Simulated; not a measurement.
# Al2 (singlet): one geometry, many settings at distance Al1–Al2 = 4.259 Å

What do other methods and options give for Al2 (singlet) at this geometry, and how long do they take?

Program: an electronic-structure code, Gaussian basis. Level of theory: the settings change from run to run. These are calculated values, not measurements.

18 further runs of the same task are left out: 1 for a mislabelled method, 13 that didn't finish, 4 set aside as unsound or not needed.

## (1) What is computed

The geometry derives from a PBE0/def2-TZVP stationary point (not a proven minimum). One bond is set to the value named and the two fragments are kept rigid.

2 atoms, charge 0, spin multiplicity 1.

Atoms are counted from 1 here; the program's logs count them from 0.

No contacts short enough for the rule that draws bonds.

## (2) NEVPT2(4,7)/6-31G*

File in.yaml:

```yaml
crystal:
  periodic: [false, false, false]
  atoms:
    - {symbol: Al, position_ang: [0.000000, 0.000000, 0.000000]}
    - {symbol: Al, position_ang: [0.000000, 0.000000, 4.259000]}
basis:
  gaussian: {orbitals: "6-31G*"}
correlation: {method: sc_nevpt2, electrons: valence, active_space: {window: {electrons: 4, orbitals: 7}}}
```

Launch:

```console
dft run in.yaml --threads 1 --pin off --events-out ev --progress --plain --max-ram 2393MiB
```

What it wrote:

```text
Functional definition: HF
  name "HF"
  cite "Fock, Z. Phys. 61, 126 (1930) doi:10.1007/BF01340294"
  parent pbe
  exchange = exact_x
  correlation = 0
330 factors; integrals over basis functions are off by at most 4.6e-4 eV
mean field evaluation 1: about -13161.7040 eV, gradient 2.9e0 eV
mean field evaluation 2: about -13161.7038 eV, gradient 2.9e0 eV
mean field evaluation 4: about -13161.8267 eV, gradient 2.1e-1 eV
mean field evaluation 8: about -13161.8273 eV, gradient 3.4e-4 eV
mean field evaluation 16: about -13161.8242 eV, gradient 6.9e-1 eV
mean field -13161.82726454 eV, -483.6882305648 hartree, gradient 2.5e-6 eV, S^2 0.000000; 2 other end points of the search recorded, 0 dependent functions left out; unrestricted orbitals would lower it
reference -13161.82726454 eV, -483.6882305648 hartree; 13, 13 occupied and 25, 25 virtual orbitals, 330 factors
state -13163.37099354 eV, -483.7449615592 hartree
state -13163.37099354 eV, -483.7449615592 hartree; corrected -13164.27037095 eV, -483.7780130695 hartree
Total energy: -13164.27037095 eV, -483.7780130695 hartree
```

It took 0.84 s on 1 thread of Arm Neoverse V1, shared host.

From the report: 113 determinants; active occupations 1.90, 1.89, 0.05, 0.05, 0.05, 0.05, 0.02.

## (3) CCSD(T) on RHF/x2c-TZVPPall

File in.yaml:

```yaml
crystal:
  periodic: [false, false, false]
  atoms:
    - {symbol: Al, position_ang: [0.000000, 0.000000, 0.000000]}
    - {symbol: Al, position_ang: [0.000000, 0.000000, 4.259000]}
basis:
  gaussian: {orbitals: x2c-TZVPPall}
magnetization: {spin_polarized: false}
correlation: {method: ccsd_t, electrons: outside_noble_gas}
scf: {lower_state_search: full}
```

Same command.

What it wrote:

```text
Functional definition: HF
  name "HF"
  cite "Fock, Z. Phys. 61, 126 (1930) doi:10.1007/BF01340294"
  parent pbe
  exchange = exact_x
  correlation = 0
488 factors; integrals over basis functions are off by at most 1.1e-3 eV
mean field evaluation 1: about -13186.2980 eV, gradient 3.6e0 eV
mean field evaluation 2: about -13186.2949 eV, gradient 3.5e0 eV
mean field evaluation 4: about -13186.4546 eV, gradient 4.9e-1 eV
mean field evaluation 8: about -13186.4544 eV, gradient 9.8e-3 eV
mean field evaluation 16: about -13186.4318 eV, gradient 1.7e0 eV
mean field evaluation 32: about -13185.3470 eV, gradient 1.1e-1 eV
mean field evaluation 64: about -13185.3471 eV, gradient 2.7e-2 eV
mean field -13186.45442257 eV, -484.5932619296 hartree, gradient 9.3e-6 eV, S^2 0.000000; 4 other end points of the search recorded, 0 dependent functions left out; unrestricted orbitals would lower it
mean field evaluation 96: about -13187.1101 eV, gradient 1.9e0 eV
determinant -13186.45442257 eV, -484.5932619296 hartree, with singles and doubles -13190.25218760 eV, -484.7328272204 hartree
determinant -13185.34712249 eV, -484.5525694024 hartree, with singles and doubles -13189.67583135 eV, -484.7116465186 hartree
determinant -13184.05347079 eV, -484.5050285789 hartree, with singles and doubles -13188.86125118 eV, -484.6817112496 hartree
10 core orbitals not correlated: weight in the atoms' cores, before any rotation towards them, 1.000 or more for the frozen orbitals, at most 0.000 for the correlated occupied ones
reference -13186.45442257 eV, -484.5932619296 hartree; 3, 3 occupied and 71, 71 virtual orbitals, 488 factors
second order -2.71804615 eV of doubles, -0.00000000 eV of singles
cycle   1  -3.67625953 eV  change   -6.8e-2 eV  update   2.6e-2
cycle   2  -3.68938886 eV  change   -1.3e-2 eV  update   7.3e-3
cycle   3  -3.69164404 eV  change   -2.3e-3 eV  update   3.9e-3
cycle   4  -3.69422259 eV  change   -2.6e-3 eV  update   2.6e-3
cycle   5  -3.69416368 eV  change    5.9e-5 eV  update   1.5e-3
cycle   6  -3.69389526 eV  change    2.7e-4 eV  update   7.0e-4
cycle   7  -3.69394199 eV  change   -4.7e-5 eV  update   2.8e-4
cycle   8  -3.69394370 eV  change   -1.7e-6 eV  update   9.4e-5
cycle   9  -3.69392930 eV  change    1.4e-5 eV  update   3.2e-5
cycle  10  -3.69392986 eV  change   -5.7e-7 eV  update   1.2e-5
cycle  11  -3.69393326 eV  change   -3.4e-6 eV  update   5.8e-6
perturbative correction -0.21950694 eV, -0.0080667314 hartree
Total energy: -13190.36786278 eV, -484.7370782046 hartree
Relativity: scalar
```

It took 2 s on 1 thread of Arm Neoverse V1, shared host.

From the report: correlation -3.9134 eV; T1 0.029; largest double amplitude 0.30.

## (4) CISDT/cc-pVDZ

File in.yaml:

```yaml
crystal:
  periodic: [false, false, false]
  atoms:
    - {symbol: Al, position_ang: [0.000000, 0.000000, 0.000000]}
    - {symbol: Al, position_ang: [0.000000, 0.000000, 4.259000]}
basis:
  gaussian: {orbitals: cc-pVDZ}
correlation: {active_space: {ras: {orbitals: [3, 0, 23], electrons: 6, max_holes: 3, max_particles: 3}, fixed_orbitals: true}}
scf: {lower_state_search: full}
```

Launched as before.

What it wrote:

```text
Functional definition: HF
  name "HF"
  cite "Fock, Z. Phys. 61, 126 (1930) doi:10.1007/BF01340294"
  parent pbe
  exchange = exact_x
  correlation = 0
364 factors; integrals over basis functions are off by at most 6.2e-4 eV
mean field evaluation 1: about -13162.5606 eV, gradient 3.0e0 eV
mean field evaluation 2: about -13162.5603 eV, gradient 3.0e0 eV
mean field evaluation 4: about -13162.6969 eV, gradient 2.2e-1 eV
mean field evaluation 8: about -13162.6973 eV, gradient 7.8e-7 eV
mean field evaluation 16: about -13162.6973 eV, gradient 4.0e-6 eV
mean field -13162.69730192 eV, -483.7202038489 hartree, gradient 4.0e-6 eV, S^2 0.000000; 2 other end points of the search recorded, 0 dependent functions left out
reference -13162.69730192 eV, -483.7202038489 hartree; 13, 13 occupied and 23, 23 virtual orbitals, 364 factors
state -13165.97513658 eV, -483.8406620510 hartree
Total energy: -13165.97513658 eV, -483.8406620510 hartree
```

Wall time 1.4 s (1 thread of Arm Neoverse V1, shared host).

From the report: 14,886 determinants.

## (5) NEVPT2(6,4)/cc-pVDZ

File in.yaml:

```yaml
crystal:
  periodic: [false, false, false]
  atoms:
    - {symbol: Al, position_ang: [0.000000, 0.000000, 0.000000]}
    - {symbol: Al, position_ang: [0.000000, 0.000000, 4.259000]}
basis:
  gaussian: {orbitals: cc-pVDZ}
correlation: {method: sc_nevpt2, electrons: all, active_space: {window: {electrons: 6, orbitals: 4}}}
accuracy: high
```

Launched as before.

What it wrote:

```text
Functional definition: HF
  name "HF"
  cite "Fock, Z. Phys. 61, 126 (1930) doi:10.1007/BF01340294"
  parent pbe
  exchange = exact_x
  correlation = 0
674 factors; integrals over basis functions are off by at most 3.2e-9 eV
mean field evaluation 1: about -13162.5605 eV, gradient 3.0e0 eV
mean field evaluation 2: about -13162.5603 eV, gradient 3.0e0 eV
mean field evaluation 4: about -13162.6967 eV, gradient 2.2e-1 eV
mean field evaluation 8: about -13162.6973 eV, gradient 1.3e-8 eV
mean field evaluation 16: about -13162.5831 eV, gradient 1.5e0 eV
mean field -13162.69729859 eV, -483.7202037266 hartree, gradient 9.2e-9 eV, S^2 0.000000; 2 other end points of the search recorded, 0 dependent functions left out; unrestricted orbitals would lower it
reference -13162.69729859 eV, -483.7202037266 hartree; 13, 13 occupied and 23, 23 virtual orbitals, 674 factors
state -13163.54038560 eV, -483.7511866027 hartree
state -13163.54038560 eV, -483.7511866027 hartree; corrected -13165.35420115 eV, -483.8178430947 hartree
state -13163.09356354 eV, -483.7347661947 hartree
state -13163.09356354 eV, -483.7347661947 hartree; corrected -13164.87473245 eV, -483.8002229451 hartree
state -13163.54038560 eV, -483.7511866027 hartree; corrected -13165.35420115 eV, -483.8178430947 hartree
Total energy: -13165.35420115 eV, -483.8178430947 hartree
```

Wall time 1.7 s (1 thread of Arm Neoverse V1, shared host).

From the report: 8 determinants; active occupations 2.00, 2.00, 1.72, 0.29.

## (6) CCSDT(Q)/B/6-31G

File in.yaml:

```yaml
crystal:
  periodic: [false, false, false]
  atoms:
    - {symbol: Al, position_ang: [0.000000, 0.000000, 0.000000]}
    - {symbol: Al, position_ang: [0.000000, 0.000000, 4.259000]}
basis:
  gaussian: {orbitals: 6-31G}
magnetization: {spin_polarized: true, initial_magnetization: 0}
hamiltonian: {xc: {name: r2SCAN}}
correlation: {method: ccsdt_q_b, electrons: all, diis_vectors: 12}
accuracy: high
scf: {lower_state_search: off}
```

Launched as before.

What it wrote:

```text
Functional definition: r2SCAN
  name "r2SCAN"
  cite "Furness, Kaplan, Ning, Perdew & Sun, J. Phys. Chem. Lett. 11, 8208 (2020) doi:10.1021/acs.jpclett.0c02405"
  cite "Furness, Kaplan, Ning, Perdew & Sun, J. Phys. Chem. Lett. 11, 9248 (2020) doi:10.1021/acs.jpclett.0c03077"
  parent r2scan
  parameter k0 = 0.174
  parameter k1 = 0.065
  parameter a1 = 4.9479
  exchange = r2scan_x(k0 = k0, k1 = k1, a1 = a1)
  correlation = r2scan_c
these checks for a lower state are left out or cut short: stability, starts, cluster_reference, orbital_swaps, neighbouring_geometries, increment
508 factors; integrals over basis functions are off by at most 3.2e-9 eV
mean field evaluation 1: about -13187.4321 eV, gradient 8.2e-1 eV
mean field evaluation 2: about -13187.4231 eV, gradient 9.0e-1 eV
mean field evaluation 4: about -13187.4437 eV, gradient 5.7e-2 eV
mean field evaluation 8: about -13187.4433 eV, gradient 1.4e-3 eV
mean field evaluation 16: about -13187.4433 eV, gradient 5.5e-8 eV
mean field -13187.44325729 eV, -484.6296009352 hartree, gradient 2.0e-8 eV, S^2 0.000000; 0 other end points of the search recorded, 0 dependent functions left out
reference -13161.55655959 eV, -483.6782823414 hartree; 13, 13 occupied and 13, 13 virtual orbitals, 508 factors
second order -1.80688847 eV of doubles, -0.15291193 eV of singles
cycle   1  -2.39660935 eV  change   -5.3e-1 eV  update   1.2e-1
cycle   2  -2.88484346 eV  change   -4.9e-1 eV  update   6.3e-2
cycle   3  -2.90031078 eV  change   -1.5e-2 eV  update   1.9e-2
cycle   4  -2.92191491 eV  change   -2.2e-2 eV  update   1.1e-2
cycle   5  -2.91960828 eV  change    2.3e-3 eV  update   5.7e-3
cycle   6  -2.91641297 eV  change    3.2e-3 eV  update   4.4e-3
cycle   7  -2.91967731 eV  change   -3.3e-3 eV  update   4.0e-3
cycle   8  -2.92502754 eV  change   -5.4e-3 eV  update   3.4e-3
cycle   9  -2.92276438 eV  change    2.3e-3 eV  update   2.3e-3
cycle  10  -2.92312315 eV  change   -3.6e-4 eV  update   1.1e-3
cycle  11  -2.92408402 eV  change   -9.6e-4 eV  update   4.6e-4
cycle  12  -2.92360128 eV  change    4.8e-4 eV  update   1.6e-4
cycle  13  -2.92360271 eV  change   -1.4e-6 eV  update   5.6e-5
cycle  14  -2.92364982 eV  change   -4.7e-5 eV  update   1.8e-5
cycle  15  -2.92363955 eV  change    1.0e-5 eV  update   7.2e-6
cycle  16  -2.92363726 eV  change    2.3e-6 eV  update   3.2e-6
cycle  17  -2.92363681 eV  change    4.5e-7 eV  update   1.5e-6
cycle  18  -2.92363704 eV  change   -2.3e-7 eV  update   7.9e-7
cycle  19  -2.92363726 eV  change   -2.1e-7 eV  update   3.0e-7
cycle  20  -2.92363714 eV  change    1.1e-7 eV  update   1.2e-7
cycle  21  -2.92363699 eV  change    1.5e-7 eV  update   7.0e-8
cycle  22  -2.92363689 eV  change    1.1e-7 eV  update   4.9e-8
cycle  23  -2.92363711 eV  change   -2.2e-7 eV  update   1.0e-7
cycle  24  -2.92363731 eV  change   -2.0e-7 eV  update   5.4e-8
cycle  25  -2.92363730 eV  change    8.3e-9 eV  update   1.7e-8
cycle  26  -2.92363730 eV  change    6.6e-9 eV  update   7.1e-9
cycle  27  -2.92363730 eV  change   -4.8e-9 eV  update   3.4e-9
cycle  28  -2.92363730 eV  change  -1.5e-10 eV  update   1.2e-9
perturbative correction -0.00982744 eV, -0.0003611516 hartree
WARN: these amplitudes may be one of several solutions (largest doubles amplitude 0.38, level shift 0.55 eV)
Total energy: -13164.49002432 eV, -483.7860851821 hartree
Checks for a lower state left out: stability, starts, cluster_reference, orbital_swaps, neighbouring_geometries, increment
```

Run time: 45 s. Hardware: 1 thread of Arm Neoverse V1, shared host; peak memory 1.2 GiB.

From the report: ⟨S²⟩ of the determinant 0.000 (pure singlet: 0.00); correlation -2.9335 eV; T1 0.008; largest double amplitude 0.38. The orbitals are Kohn-Sham ones, so correlation energy and T1 don't compare with those on Hartree-Fock orbitals. The report flags that the cluster equations may have other roots.

## (7) All runs side by side

Where basis and cores are those of an earlier FCI/cc-pVDZ run (-13166.3885 eV), and the state is the same kind, the miss against it is given. † marks a result that the program doubts.

```
                                  level         correlated  functions  energy (eV)  from FCI (meV)    time
                     NEVPT2(4,7)/6-31G*            valence         38  -13164.2704                  0.84 s
            CCSD(T) on RHF/x2c-TZVPPall  outside noble gas         84  -13190.3679                     2 s
                          CISDT/cc-pVDZ  outside noble gas         36  -13165.9751           413.3   1.4 s
                    NEVPT2(6,4)/cc-pVDZ                all         36  -13165.3542                   1.7 s
CCSDT(Q)/B/6-31G (on r2SCAN orbitals) †                all         26  -13164.4900                    45 s
```

## (8) Results

| quantity | value |
| --- | --- |
| runs | 5 |
| quickest | NEVPT2(4,7)/6-31G*, 0.84 s |
| slowest | CCSDT(Q)/B/6-31G (on r2SCAN orbitals) †, 45 s |

**Reading.** Total energies in different bases, with other cores or another treatment of relativity can't be set against each other. CCSDT(Q)/B/6-31G (on r2SCAN orbitals) † took 54 times as long as NEVPT2(4,7)/6-31G*; the jobs differ in more than the method.
